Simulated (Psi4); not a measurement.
# SO2 (sulfur dioxide) at wB97X/def2-TZVPP

Aim: the vertical ionisation energy of SO2 (sulfur dioxide) at wB97X/def2-TZVPP, from 2 runs. 

The results are computed with Psi4 1.11.

4 further runs of the same task are left out: 4 that didn't finish.

**Measured values to compare with.**

NIST CCCBDB quotes, for the gas: vertical ionisation energy 12.5 eV; dipole moment 1.63 D.

How close the calculation comes is told below.

## (1) Starting point

SO2 has 3 atoms, charge 0, and is taken as a singlet. As SMILES, `O=S=O`. The shape is that of a PBE0-D4/def2-TZVP optimisation.

Bond lengths: O1–S2 1.431 Å, S2–O3 1.431 Å. Angles: O1–S2–O3 118.9°.

## (2) A single-point energy at wB97X/def2-TZVPP

The input, job.json:

```json
{
  "schema_name": "qcschema_input",
  "schema_version": 1,
  "molecule": {
    "schema_name": "qcschema_molecule",
    "schema_version": 2,
    "symbols": ["O", "S", "O"],
    "geometry": [-1.84138693, 1.2205741, -0.86834805, 0.50931899, 0.67535032, 0.35298194, 1.33206795, -1.89592443, 0.51536611],
    "molecular_charge": 0,
    "molecular_multiplicity": 1,
    "fix_symmetry": "c1",
    "fix_com": true,
    "fix_orientation": true
  },
  "driver": "energy",
  "model": {
    "method": "wb97x",
    "basis": "def2-TZVPP"
  },
  "keywords": {
    "reference": "rks",
    "puream": true,
    "e_convergence": 1e-09,
    "d_convergence": 1e-08,
    "scf_type": "pk",
    "dft_radial_points": 99,
    "dft_spherical_points": 590,
    "scf_properties": ["MULLIKEN_CHARGES", "QUADRUPOLE", "DIPOLE"]
  }
}
```

Command:

```bash
$ psi4 --qcschema job.json -n 1 --memory 2200MB
```

stdout:

```text
[...]
  Running in c1 symmetry.
[...]
  Nuclear repulsion =  108.393821819493866
[...]
  Multiplicity = 1
[...]
  Nalpha       = 16
  Nbeta        = 16
[...]
    Number of basis functions: 104
[...]
   @RKS iter   1:  -548.47060166385006   -4.37805e-03   7.19662e-03 ADIIS/DIIS
[...]
   @RKS iter  12:  -548.66295708194775   -3.41061e-13   2.43471e-09 DIIS
[...]
    Orbital Energies [Eh]
    ---------------------
    Doubly Occupied:
       1A    -89.020491     2A    -19.253130     3A    -19.253096
       4A     -8.189110     5A     -6.151812     6A     -6.148789
       7A     -6.144459     8A     -1.280309     9A     -1.182985
      10A     -0.756580    11A     -0.614195    12A     -0.613291
      13A     -0.607827    14A     -0.483774    15A     -0.471992
      16A     -0.441308
[...]
  @RKS Final Energy:  -548.66295708194775
   => Energetics <=
    Nuclear Repulsion Energy =            108.3938218194938656
    One-Electron Energy =                -971.2028576273089584
    Two-Electron Energy =                 346.1455359265508491
    DFT Exchange-Correlation Energy =     -31.9994572006834623
    Empirical Dispersion Energy =           0.0000000000000000
    VV10 Nonlocal Energy =                  0.0000000000000000
    Total Energy =                       -548.6629570819476385
[...]
 Multipole Moments:
 ------------------------------------------------------------------------------------
     Multipole            Electronic (a.u.)      Nuclear  (a.u.)        Total (a.u.)
 ------------------------------------------------------------------------------------
 L = 1.  Multiply by 2.5417464519 to convert [e a0] to [Debye]
 Dipole X            :         -3.6883844            4.0745520            0.3861676
 Dipole Y            :         -4.8907483            5.4028025            0.5120542
 Dipole Z            :         -2.5562232            2.8238555            0.2676324
 Magnitude           :                                                    0.6949475
 L = 2.  Multiply by 1.3450342976 to convert [e a0^2] to [Debye ang]
 Quadrupole XX       :        -63.2899497           45.4713801          -17.8185696
 Quadrupole XY       :         34.3624796          -32.6808950            1.6815845
[...]
  Mulliken Charges: (a.u.)
   Center  Symbol    Alpha    Beta     Spin     Total
       1     O     4.16890  4.16890  0.00000 -0.33779
       2     S     7.66221  7.66221  0.00000  0.67558
       3     O     4.16890  4.16890  0.00000 -0.33779
   Total alpha = 16.00000, Total beta = 16.00000, Total charge =  0.00000
[...]
```

The result, in JSON:

```text
{
 "driver": "energy",
 "model": {
  "method": "wb97x",
  "basis": "def2-TZVPP"
 },
 "success": true,
 "return_result": -548.6629570819478,
 "properties": {
  "calcinfo_nbasis": 104,
  "calcinfo_nmo": 104,
  "calcinfo_nalpha": 16,
  "calcinfo_nbeta": 16,
  "calcinfo_natom": 3,
  "nuclear_repulsion_energy": 108.39382181949387,
  "return_energy": -548.6629570819478,
  "scf_one_electron_energy": -971.202857627309,
  "scf_two_electron_energy": 346.14553592655085,
  "scf_xc_energy": -31.999457200683462,
  "scf_dipole_moment": [0.386167612251028, 0.5120541902319262, 0.26763236924147904],
  "scf_total_energy": -548.6629570819478,
  "scf_iterations": 12
 }
}
```

Run time: 29 s. Hardware: 1 thread of Intel Xeon at 2.50GHz (Skylake/Cascade Lake), shared host; peak memory 0.96 GiB.

## (3) The doublet cation

The input, o2s.in:

```
memory 2200 MB

molecule geom {
  1 2
  O
  S 1 R2
  O 2 R3 1 A3

  R2 = 1.4312
  R3 = 1.431201
  A3 = 118.89286
  units angstrom
  symmetry c1
}

set globals {
  reference uks
  puream true
  e_convergence 1e-09
  d_convergence 1e-08
  scf_type pk
  dft_radial_points 99
  dft_spherical_points 590
  maxiter 100
}

E, wfn = energy('wb97x/def2-TZVPP', return_wfn=True)
oeprop(wfn, 'DIPOLE', 'MULLIKEN_CHARGES', 'MAYER_INDICES', title='WB97X')
print_variables()
```

Command:

```bash
$ psi4 -i o2s.in -o o2s.out -n 1
```

o2s.out:

```text
[...]
  Running in c1 symmetry.
[...]
  Nuclear repulsion =  108.393819598477336
[...]
  Multiplicity = 2
[...]
  Nalpha       = 16
  Nbeta        = 15
[...]
    Number of basis functions: 104
[...]
   @UKS iter   1:  -547.99045966998960    4.75767e-01   6.72251e-03 DIIS/ADIIS
[...]
   @UKS iter  15:  -548.20307523708891   -1.54614e-11   8.40590e-09 DIIS
[...]
   @S^2 Observed:                7.625139162E-01
[...]
    Orbital Energies [Eh]
    ---------------------
    Alpha Occupied:
       1A    -89.378587     2A    -19.619202     3A    -19.619166
       4A     -8.546468     5A     -6.508350     6A     -6.505127
       7A     -6.504727     8A     -1.627318     9A     -1.533384
      10A     -1.098795    11A     -0.951019    12A     -0.944877
      13A     -0.937160    14A     -0.812376    15A     -0.809044
      16A     -0.800201
    Alpha Virtual:
      17A     -0.359802    18A     -0.165295    19A     -0.145753
      20A      0.069389    21A      0.069509    22A      0.123881
      23A      0.125443    24A      0.142986    25A      0.156703
[...]
  @UKS Final Energy:  -548.20307523708891
   => Energetics <=
    Nuclear Repulsion Energy =            108.3938195984773358
    One-Electron Energy =                -960.2804366662040820
    Two-Electron Energy =                 335.4689725094159485
    DFT Exchange-Correlation Energy =     -31.7854306787780345
    Empirical Dispersion Energy =           0.0000000000000000
    VV10 Nonlocal Energy =                  0.0000000000000000
    Total Energy =                       -548.2030752370889104
[...]
 Multipole Moments:
 ------------------------------------------------------------------------------------
     Multipole            Electronic (a.u.)      Nuclear  (a.u.)        Total (a.u.)
 ------------------------------------------------------------------------------------
 L = 1.  Multiply by 2.5417464519 to convert [e a0] to [Debye]
 Dipole X            :         -0.6108895           -0.0052594           -0.6161488
 Dipole Y            :         -0.3606124           -0.0031046           -0.3637170
 Dipole Z            :         -0.0000000            0.0000000           -0.0000000
 Magnitude           :                                                    0.7154924
[...]
  Mulliken Charges: (a.u.)
   Center  Symbol    Alpha    Beta     Spin     Total
       1     O     4.20451  3.82946  0.37506 -0.03397
       2     S     7.59098  7.34109  0.24988  1.06793
       3     O     4.20451  3.82945  0.37506 -0.03397
   Total alpha = 16.00000, Total beta = 15.00000, Total charge =  1.00000
  Mayer Bond Indices:
  Total Bond Index:
  Irrep: 1 Size: 3 x 3
[...]
```

Wall time 46 s (1 thread of Intel Xeon at 2.50GHz (Skylake/Cascade Lake), shared host); peak memory 0.96 GiB.

## (4) Summary of results

At wB97X/def2-TZVPP:

| quantity | value |
| --- | --- |
| singlet SO2: total energy | -548.66296 Eh |
| singlet SO2: dipole moment | 1.77 D |
| singlet SO2: HOMO energy | -12.01 eV |
| singlet SO2: LUMO energy | -1.04 eV |
| singlet SO2: HOMO–LUMO gap | 10.97 eV |
| doublet cation: total energy | -548.20308 Eh |
| doublet cation: HOMO energy (highest over α and β) | -21.04 eV |
| doublet cation: LUMO energy (lowest over α and β) | -13.03 eV |
| doublet cation: ⟨S²⟩ | 0.763 |
| vertical ionisation energy (to the doublet cation) | 12.514 eV |

What this shows: The vertical ionisation energy comes to 12.51 eV (1207 kJ/mol). The negative HOMO energy of the first species, 12.01 eV, lies 0.51 eV below that difference. The measured vertical value is 12.50 eV (NIST CCCBDB): this level is 0.01 eV (0.1 %) too high. Mulliken charges (singlet SO2) run from -0.34 on O1 to +0.68 on S2; they depend strongly on the basis. At wB97X/def2-TZVPP: The measured dipole moment is 1.63 D (NIST CCCBDB); the computed value is 0.14 D (8 %) too high.
